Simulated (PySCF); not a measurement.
**SiH3Cl: electronic structure in real space**

For SiH3Cl, the scripts below analyse its density (charges, bond critical points, surface potential), see where an electron leaves and enters and measure its response to a uniform field.

Method: levels as typed in each script, gas phase, geometry from GFN2-xTB; program: PySCF 2.14.0.

### Step 1. The starting structure

SMILES `Cl[SiH3]`, 5 atoms, charge 0, spin multiplicity 1.

Bond lengths: Cl1–Si2 2.010 Å, Si2–H3 1.459 Å, Si2–H4 1.458 Å, Si2–H5 1.459 Å. Angles: Cl1–Si2–H3 108.1°, Cl1–Si2–H4 108.2°, Cl1–Si2–H5 108.1°, H3–Si2–H4 110.7°, H3–Si2–H5 110.8°, H4–Si2–H5 110.7°.

As a file:

```
Cl   -1.04521    0.00001    0.00004
Si    0.96496   -0.00002    0.00005
H     1.41926   -1.25841   -0.58116
H     1.42063    0.12602    1.37895
H     1.41921    1.13260   -0.79915
```

### Step 2. Density, bond paths and surface potential (PBE/def2-tzvp)

Contents of input.py:

```python
import numpy as np
from pyscf import gto, scf, dft
from pyscf.scf import atom_ks, atom_hf
from scipy.linalg import block_diag

def solve(mol, dm0=None, hcore=None):
    mf = (dft.UKS if mol.spin else dft.RKS)(mol, xc='pbe')
    mf.grids.level = 3
    mf = mf.density_fit(auxbasis='def2-universal-jkfit')
    mf.conv_tol, mf.max_cycle = 1e-8, 80
    if hcore is not None:
        mf.get_hcore = lambda *args: hcore
    mf.kernel(dm0)
    if not mf.converged:
        mf = mf.newton().run(mf.mo_coeff, mf.mo_occ, max_cycle=30)
    assert mf.converged, 'SCF not converged'
    return mf

mol = gto.M(atom='''
Cl    -1.04521     0.00001     0.00004
Si     0.96496    -0.00002     0.00005
H      1.41926    -1.25841    -0.58116
H      1.42063     0.12602     1.37895
H      1.41921     1.13260    -0.79915
''', basis='def2-tzvp', charge=0, spin=0, verbose=4)
mf = solve(mol)
mf.analyze()
# spherically averaged free atoms, for the promolecule
atm = atom_ks.get_atm_nrks(mol, xc='pbe')
pro = block_diag(*[(atm[a[0]][2] * atm[a[0]][3]) @ atm[a[0]][2].T for a in mol._atom])
np.savez('result.npz', e=mf.e_tot, c=mf.mo_coeff, occ=mf.mo_occ, eps=mf.mo_energy, pro=pro, dip=mf.dip_moment(verbose=0), s2=mf.spin_square()[0])
```

On the command line:

```bash
> OMP_NUM_THREADS=1 python input.py
```

### Step 4. Removing and adding an electron (PBE/def2-tzvp)

Edit input.py of step 2 so:

```diff
@@ -26,3 +26,12 @@
 mf = solve(mol)
-mf.analyze()
+out = dict(e0=mf.e_tot, dm0=mf.make_rdm1(), c=mf.mo_coeff, occ=mf.mo_occ, eps=mf.mo_energy)
+for name, dq, spin in [('cation', 1, 1)]:
+    ion = mol.copy().set(charge=mol.charge + dq, spin=spin).build()
+    mi = solve(ion)
+    if spin and dq > 0 and mol.nao < 130:
+        c, _, stable, _ = mi.stability(return_status=True)
+        if not stable:
+            mi = solve(ion, mi.make_rdm1(c, mi.mo_occ))
+    print(name, 'vertical energy change / eV', (mi.e_tot - mf.e_tot) * 27.211386)
+    out.update({'e_' + name: mi.e_tot, 'dm_' + name: mi.make_rdm1(), 's2_' + name: mi.spin_square()[0], 'eps_' + name: mi.mo_energy, 'occ_' + name: mi.mo_occ})
 # spherically averaged free atoms, for the promolecule
@@ -30,2 +39,2 @@
 pro = block_diag(*[(atm[a[0]][2] * atm[a[0]][3]) @ atm[a[0]][2].T for a in mol._atom])
-np.savez('result.npz', e=mf.e_tot, c=mf.mo_coeff, occ=mf.mo_occ, eps=mf.mo_energy, pro=pro, dip=mf.dip_moment(verbose=0), s2=mf.spin_square()[0])
+np.savez('result.npz', pro=pro, **out)
```

### Step 5. Response to an electric field (PBE/def2-tzvp)

Contents of input.py:

```python
import numpy as np
from pyscf import gto, scf, dft
from pyscf.scf import atom_ks, atom_hf
from scipy.linalg import block_diag

def solve(mol, dm0=None, hcore=None):
    mf = (dft.UKS if mol.spin else dft.RKS)(mol, xc='pbe')
    mf.grids.level = 3
    mf = mf.density_fit(auxbasis='def2-universal-jkfit')
    mf.conv_tol, mf.max_cycle = 1e-8, 80
    if hcore is not None:
        mf.get_hcore = lambda *args: hcore
    mf.kernel(dm0)
    if not mf.converged:
        mf = mf.newton().run(mf.mo_coeff, mf.mo_occ, max_cycle=30)
    assert mf.converged, 'SCF not converged'
    return mf

mol = gto.M(atom='''
Cl    -1.04521     0.00001     0.00004
Si     0.96496    -0.00002     0.00005
H      1.41926    -1.25841    -0.58116
H      1.42063     0.12602     1.37895
H      1.41921     1.13260    -0.79915
''', basis='def2-tzvp', charge=0, spin=0, verbose=4)
field = np.array([0.004, 0.0, 0.0])  # atomic units
mol.set_common_orig(mol.atom_charges() @ mol.atom_coords() / mol.atom_charges().sum())
mf = solve(mol)
out = dict(dm0=mf.make_rdm1(), d0=mf.dip_moment(unit='AU'), e0=mf.e_tot)
for name, sign in (('p', 1), ('m', -1)):
    h = mf.get_hcore() + sign * np.einsum('x,xij->ij', field, mol.intor('int1e_r'))
    mi = solve(mol, mf.make_rdm1(), h)
    out.update({'dm' + name: mi.make_rdm1(), 'd' + name: mi.dip_moment(unit='AU'), 'e' + name: mi.e_tot})
# spherically averaged free atoms, for the promolecule
atm = atom_ks.get_atm_nrks(mol, xc='pbe')
pro = block_diag(*[(atm[a[0]][2] * atm[a[0]][3]) @ atm[a[0]][2].T for a in mol._atom])
np.savez('result.npz', pro=pro, **out)
```

(Steps that only read results are left out.)

Q: Predict the outcome of this session. Wanted: dipole moment; HOMO, LUMO; polarisability along the field.

As calculated:

| quantity | value |
| --- | --- |
| dipole moment (PBE/def2-tzvp) | 1.04 D |
| HOMO, LUMO (PBE/def2-tzvp) | -7.66, -0.79 eV |
| polarisability along the field (PBE/def2-tzvp) | 44.8 bohr³ |

In words: At PBE/def2-tzvp: The highest Hirshfeld charge is on Si2 (+0.30 e), the lowest on Cl1 (−0.10 e). A measured dipole moment of ClH3Si is 1.31 D (NIST CCCBDB Release 22 (SRD 101), experimental dipoles); the calculated 1.04 D misses it by -0.27 D. The geometry is from GFN2-xTB, and vibration is left out. The geometry was not optimised at these levels.

**Sources of the measured values.**

NIST CCCBDB Release 22 (SRD 101), experimental dipoles reports, for the gas of ClH3Si: dipole moment 1.31 D.

Cost: 3 timed runs behind this (inputs of 5 atoms) took 5 to 76 s of wall time each, on one thread of Intel Xeon Platinum 8488C (Sapphire Rapids). The hosts were shared, so the times are rough.
